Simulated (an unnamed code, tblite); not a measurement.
# The cluster Ca2Si−: rung by rung, part 2 of 2

How do method and basis change the picture of the cluster Ca2Si− (doublet)?

unnamed code, Gaussian basis; as each input shows. The steps go on from the part before.

### Step 10. PBE-D4/def2-SVPD

in.yaml reads:

```yaml
crystal:
  periodic: [false, false, false]
  atoms:
    - {symbol: Ca, position_ang: [0.013977, -0.037508, 0.003823]}
    - {symbol: Ca, position_ang: [-0.872322, 0.163201, 3.529993]}
    - {symbol: Si, position_ang: [0.264944, -1.853993, 2.050484]}
basis:
  gaussian: {orbitals: def2-SVPD, initial_orbitals: start.molden}
total_charge: -1
magnetization: {spin_polarized: true, initial_magnetization: 1}
hamiltonian: {xc: pbe, dispersion: d4}
scf: {omitted_lower_state_checks: [starts]}
output: {orbitals: {seedname: orbitals}}
```

On the command line:

```console
dft run in.yaml --threads 4 --pin off --events-out ev --progress --plain --max-ram 3916MiB
```

The log of the run:

```text
Functional definition: PBE
  name "PBE"
  cite "Perdew, Burke & Ernzerhof, Phys. Rev. Lett. 77, 3865 (1996) doi:10.1103/PhysRevLett.77.3865"
  parent pbe
  parameter kappa = 0.804
  parameter beta = 0.06672455060314922
  exchange = pbe_x(kappa = kappa, mu = beta*pi^2/3)
  correlation = pbe_c(beta = beta)
these checks for a lower state are left out or cut short: starts
840 factors; their error is unknown
mean field evaluation 1: about -44729.4096 eV, gradient 3.6e0 eV
mean field evaluation 2: about -44729.5256 eV, gradient 2.5e-1 eV
mean field evaluation 4: about -44729.5265 eV, gradient 9.7e-2 eV
mean field evaluation 8: about -44729.5276 eV, gradient 1.3e-5 eV
mean field evaluation 16: about -44729.5276 eV, gradient 2.5e-6 eV
mean field -44729.52755794 eV, -1643.7798189916 hartree, gradient 2.5e-6 eV, S^2 0.758882; 0 other end points of the search recorded, 0 dependent functions left out
reference -44729.52759106 eV, -1643.7798202086 hartree; 28, 27 occupied and 50, 51 virtual orbitals, 840 factors
Total energy: -44729.61824756 eV, -1643.7831517736 hartree
Checks for a lower state left out: starts
```

It took 3.1 s on 4 threads of Arm Neoverse V1, shared host.

HOMO 0.53 eV, LUMO 0.84 eV (over both spins); ⟨S²⟩ 0.759 (pure: 0.75). Doubts: highest occupied level lies above zero.

### Step 11. PBE0-D4/def2-SVPD

Changes to in.yaml since step 10:

```diff
@@ -10,3 +10,3 @@
 magnetization: {spin_polarized: true, initial_magnetization: 1}
-hamiltonian: {xc: pbe, dispersion: d4}
+hamiltonian: {xc: pbe0, dispersion: d4}
 scf: {omitted_lower_state_checks: [starts]}
```

Same command.

The log of the run (excerpt; [...] marks lines left out):

```text
Functional definition: PBE0
  name "PBE0"
  cite "Adamo & Barone, J. Chem. Phys. 110, 6158 (1999) doi:10.1063/1.478522"
  cite "Perdew, Burke & Ernzerhof, Phys. Rev. Lett. 77, 3865 (1996) doi:10.1103/PhysRevLett.77.3865"
  parent pbe
[...]
848 factors; integrals over basis functions are off by at most 3.1e-4 eV
[...]
mean field -44732.43646191 eV, -1643.8867192406 hartree, gradient 9.9e-6 eV, S^2 0.875976; 0 other end points of the search recorded, 0 dependent functions left out
reference -44732.43648740 eV, -1643.8867201777 hartree; 28, 27 occupied and 50, 51 virtual orbitals, 848 factors
Total energy: -44732.51386843 eV, -1643.8895638780 hartree
Checks for a lower state left out: starts
```

It took 4.2 s on 4 threads of Arm Neoverse V1, shared host.

HOMO -0.18 eV, LUMO 1.18 eV (over both spins); ⟨S²⟩ 0.876 (pure: 0.75).

### Step 12. HF/STO-3G

Changes to in.yaml since step 11:

```diff
@@ -7,6 +7,6 @@
 basis:
-  gaussian: {orbitals: def2-SVPD, initial_orbitals: start.molden}
+  gaussian: {orbitals: STO-3G}
 total_charge: -1
 magnetization: {spin_polarized: true, initial_magnetization: 1}
-hamiltonian: {xc: pbe0, dispersion: d4}
+hamiltonian: {xc: hf}
 scf: {omitted_lower_state_checks: [starts]}
```

The command is unchanged.

The log of the run (excerpt; [...] marks lines left out):

```text
Functional definition: HF
  name "HF"
  cite "Fock, Z. Phys. 61, 126 (1930) doi:10.1007/BF01340294"
  parent pbe
[...]
428 factors; integrals over basis functions are off by at most 1.2e-4 eV
[...]
mean field -44227.94936289 eV, -1625.3471603053 hartree, gradient 2.2e-6 eV, S^2 1.849175; 4 other end points of the search recorded, 0 dependent functions left out
reference -44227.94936289 eV, -1625.3471603053 hartree; 28, 27 occupied and 7, 8 virtual orbitals, 428 factors
Total energy: -44227.94936289 eV, -1625.3471603053 hartree
Checks for a lower state left out: starts
```

It took 0.9 s on 4 threads of Arm Neoverse V1, shared host.

From the report: HOMO 2.56 eV, LUMO 9.29 eV (over both spins); ⟨S²⟩ 1.849 (pure: 0.75); the next solution that the search met lies 0.152 eV higher. Doubts: spin contamination, highest occupied level lies above zero.

### Step 13. CCSD(T)/def2-TZVPPD

Changes to in.yaml since step 12:

```diff
@@ -7,7 +7,7 @@
 basis:
-  gaussian: {orbitals: STO-3G}
+  gaussian: {orbitals: "def2-TZVPPD.json", initial_orbitals: start.molden}
 total_charge: -1
 magnetization: {spin_polarized: true, initial_magnetization: 1}
-hamiltonian: {xc: hf}
-scf: {omitted_lower_state_checks: [starts]}
+correlation: {method: ccsd_t}
+scf: {omitted_lower_state_checks: [starts, cluster_reference]}
 output: {orbitals: {seedname: orbitals}}
```

Same command.

The log of the run (excerpt; [...] marks lines left out):

```text
Functional definition: HF
  name "HF"
  cite "Fock, Z. Phys. 61, 126 (1930) doi:10.1007/BF01340294"
  parent pbe
[...]
1050 factors; integrals over basis functions are off by at most 5.7e-4 eV
[...]
mean field -44692.36329147 eV, -1642.4140573897 hartree, gradient 4.2e-8 eV, S^2 2.305298; 1 other end points of the search recorded, 0 dependent functions left out
15 core orbitals not correlated: weight in the atoms' cores, before any rotation towards them, 1.000 or more for the frozen orbitals, at most 0.000 for the correlated occupied ones
reference -44692.36329147 eV, -1642.4140573897 hartree; 13, 12 occupied and 92, 93 virtual orbitals, 1050 factors
second order -13.09150029 eV of doubles, -0.00000000 eV of singles
cycle   1  -14.16073195 eV  change    -1.1e0 eV  update   1.3e-1
[...]
cycle  24  -14.80496162 eV  change   -2.9e-5 eV  update   2.9e-5
perturbative correction -0.58523468 eV, -0.0215069779 hartree
WARN: the results are in doubt because among natural orbitals the method converges to other amplitudes
Total energy: -44707.75348778 eV, -1642.9796366720 hartree
In doubt: among natural orbitals the method converges to other amplitudes
Checks for a lower state left out: starts, cluster_reference
```

Wall time 19 s (4 threads of Arm Neoverse V1, shared host); peak memory 0.88 GiB.

From the report: Hartree-Fock HOMO -1.47 eV, LUMO 3.33 eV (over both spins); ⟨S²⟩ 2.305 (pure: 0.75); T1 0.084; the next solution that the search met lies 0.050 eV higher. Doubts: state flagged by the program, large T1 diagnostic, spin contamination.

### Step 14. MP2/def2-TZVPD

in.yaml reads:

```yaml
crystal:
  periodic: [false, false, false]
  atoms:
    - {symbol: Ca, position_ang: [0.013977, -0.037508, 0.003823]}
    - {symbol: Ca, position_ang: [-0.872322, 0.163201, 3.529993]}
    - {symbol: Si, position_ang: [0.264944, -1.853993, 2.050484]}
basis:
  gaussian: {orbitals: def2-TZVPD, initial_orbitals: start.molden}
total_charge: -1
magnetization: {spin_polarized: true, initial_magnetization: 1}
correlation: {method: mp2}
scf: {omitted_lower_state_checks: [starts]}
output: {orbitals: {seedname: orbitals}}
```

The command is unchanged.

The log of the run (excerpt; [...] marks lines left out):

```text
Functional definition: HF
  name "HF"
  cite "Fock, Z. Phys. 61, 126 (1930) doi:10.1007/BF01340294"
  parent pbe
[...]
1028 factors; integrals over basis functions are off by at most 5.8e-4 eV
[...]
mean field -44692.36121676 eV, -1642.4139811455 hartree, gradient 2.5e-8 eV, S^2 2.304850; 1 other end points of the search recorded, 0 dependent functions left out
15 core orbitals not correlated: weight in the atoms' cores, before any rotation towards them, 1.000 or more for the frozen orbitals, at most 0.000 for the correlated occupied ones
reference -44692.36121676 eV, -1642.4139811455 hartree; 13, 12 occupied and 87, 88 virtual orbitals, 1028 factors
second order -13.05557251 eV of doubles, -0.00000000 eV of singles
Total energy: -44705.41678927 eV, -1642.8937645859 hartree
Checks for a lower state left out: starts
```

It took 5.5 s on 4 threads of Arm Neoverse V1, shared host.

From the report: Hartree-Fock HOMO -1.47 eV, LUMO 3.32 eV (over both spins); ⟨S²⟩ 2.305 (pure: 0.75); the next solution that the search met lies 0.050 eV higher. Doubts: spin contamination.

### Step 15. RPA/def2-TZVPD

Changes to in.yaml since step 14:

```diff
@@ -10,4 +10,4 @@
 magnetization: {spin_polarized: true, initial_magnetization: 1}
-correlation: {method: mp2}
+hamiltonian: {xc: pbe}
+correlation: {method: rpa}
 scf: {omitted_lower_state_checks: [starts]}
-output: {orbitals: {seedname: orbitals}}
```

The command is unchanged.

The log of the run (excerpt; [...] marks lines left out):

```text
Functional definition: PBE
  name "PBE"
  cite "Perdew, Burke & Ernzerhof, Phys. Rev. Lett. 77, 3865 (1996) doi:10.1103/PhysRevLett.77.3865"
  parent pbe
[...]
1028 factors; integrals over basis functions are off by at most 5.8e-4 eV
[...]
mean field -44736.83032627 eV, -1644.0481907776 hartree, gradient 2.4e-6 eV, S^2 0.759118; 0 other end points of the search recorded, 0 dependent functions left out
15 core orbitals not correlated: weight in the atoms' cores, before any rotation towards them, 1.000 or more for the frozen orbitals, at most 0.000 for the correlated occupied ones
reference -44690.08851722 eV, -1642.3304609779 hartree; 13, 12 occupied and 87, 88 virtual orbitals, 1028 factors
Total energy: -44714.49848218 eV, -1643.2275106444 hartree
Checks for a lower state left out: starts
```

It took 3.7 s on 4 threads of Arm Neoverse V1, shared host.

From the report: ⟨S²⟩ 0.759 (pure: 0.75).

### Step 16. Levels side by side

```csv
level,functions,HOMO (eV),LUMO (eV),gap (eV),⟨S²⟩,time
HF/STO-3G,35,2.56,9.29,6.73,1.849,0.9 s
PBE-D4/def2-SVPD,78,0.53,0.84,0.31,0.759,3.1 s
PBE-D4/def2-TZVPD,115,0.53,0.88,0.35,0.759,4 s
r2SCAN-D4/def2-TZVPD,115,0.27,0.86,0.59,1.137,17 s
PBE0-D4/def2-SVPD,78,-0.18,1.18,1.36,0.876,4.2 s
PBE0-D4/def2-TZVPD,115,-0.21,1.26,1.47,0.948,38 s
HSE06-D4/def2-TZVPD,115,0.19,0.93,0.74,0.857,7 s
CAM-B3LYP-D4/def2-TZVPD,115,-1.07,2.06,3.13,1.243,13 s
ωB97M-V/def2-TZVPD,115,-1.37,2.31,3.68,0.797,22 s
```

Energy pieces by basis (eV):

```csv
basis,HF,MP2 correlation,CCSD correlation,(T),total
def2-TZVPPD,-44692.3633,-13.0915,-14.8050,-0.5852,-44707.7535
def2-TZVPD,-44692.3612,-13.0556,,,-44705.4168 (MP2)
```

### Step 17. What came out

This closing draws on all 2 parts.

| quantity | value |
| --- | --- |
| gap in def2-TZVPD, named functionals, smallest and largest | 0.35 eV (PBE-D4), 3.68 eV (ωB97M-V) |
| correlation energy, CCSD(T)/def2-TZVPPD | -15.39 eV |
| correlation energy, MP2/def2-TZVPD | -13.06 eV |
| ⟨S²⟩ in def2-TZVPD, named functionals, smallest and largest | 0.759, 1.243 |
| PBE0 total energy, smallest basis above largest | 7.24 eV (def2-SVPD, def2-TZVPD) |

Over the named functionals in def2-TZVPD the gap runs from 0.35 eV (PBE-D4) to 3.68 eV (ωB97M-V); exact exchange widens it. Over the named functionals in def2-TZVPD spin contamination reaches 0.49 (CAM-B3LYP-D4), so some levels may describe another state. Notes on CCSD(T)/def2-TZVPPD: large T1 diagnostic, spin contamination, state flagged by the program.

The slowest run with a step of its own, ωB97M-V/def2-TZVPD, took 22 s; the quickest functional in def2-TZVPD took 4 s (shared host).
